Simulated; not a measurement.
With the unnamed program at the r²SCAN level (PAW), BeTe in the zinc blende structure (F-43m) relaxes to a = 5.657 Å. Be has 4 nearest neighbours from 2.45 Å (tetrahedral); Te has 4 nearest neighbours from 2.45 Å (tetrahedral). Against the elements it lies at -0.47 eV/atom, with no fitted shifts.

The Kohn–Sham gap is 2.38 eV (indirect). The valence maximum lies at Γ and the conduction minimum at X (3 equivalent valleys). Electrons at the band edge weigh 0.25, 0.25, 2.1 mₑ (principal values).

An equation-of-state fit gives a bulk modulus of 59.3 GPa. The relaxed-ion elastic constants in GPa are C11 = 101, C12 = 38.3, C44 = 52.3. The elastic constants imply a Debye temperature near 340 K.

Measured, for comparison: gap (eV) 2.80 [temperature not stated; as given in arXiv:1807.05623] against 2.38 (no spin–orbit coupling); a (Å) 5.626 [temperature not stated; as given in Fabio Bernardini, Maria Peressi, Vincenzo Fiorentini, Physical review. B, Condensed matter (2000), arXiv:cond-mat/0007180] against 5.657; B₀ (GPa) 67.0 [room temperature; as given in arXiv:2303.01780] against 59.3. The calculation is for a static lattice.

The r²SCAN relaxation kept the symmetry of its start. The volume moved by 29 % from the start of the relaxation. The references are the lowest solids computed at this level, not always the standard phases. Scalar-relativistic: spin–orbit coupling is off unless named, which matters more the heavier the elements.

Potentials: the later of the program's two PAW sets.
